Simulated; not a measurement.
Q: WS$_{2}$ in space group P6_3/mmc (No. 194; W on 2d, S on 4f) is relaxed with r²SCAN+D4 in a plane-wave PAW code. What lattice parameters of the conventional cell result?

A: a = 3.172 Å, c = 12.553 Å.

Q: Give the free coordinates with the occupied sites.

A: In one choice of origin and axes:

```
atom  site  symmetry       x       y       z
----  ----  --------  ------  ------  ------
W       2d      -6m2  0.6667  0.3333  0.2500
S       4f       3m.  0.3333  0.6667  0.1257
```

Q: Is it a metal or does it have a gap at this level?

A: A gap of 1.18 eV, indirect.

Measured, for comparison: gap (eV) 1.35 [bulk 2H; room temperature; as given in Carlos M. O. Bastos, Rafael Besse, Juarez L. F. Da Silva et al., Physical Review Materials (2019), arXiv:1903.08112] against 1.18; a (Å) 3.153 [room temperature; 300 K; as given in arXiv:1605.07067] against 3.172; c (Å) 12.323 [room temperature; 300 K; as given in arXiv:1605.07067] against 12.553. The calculation is for a static lattice.

Symmetry was held in the r²SCAN+D4 relaxation; phonons on a q-mesh show no instability. The run is not spin-polarised. Spin–orbit coupling is left out.

Potentials: the later of the program's two PAW sets.
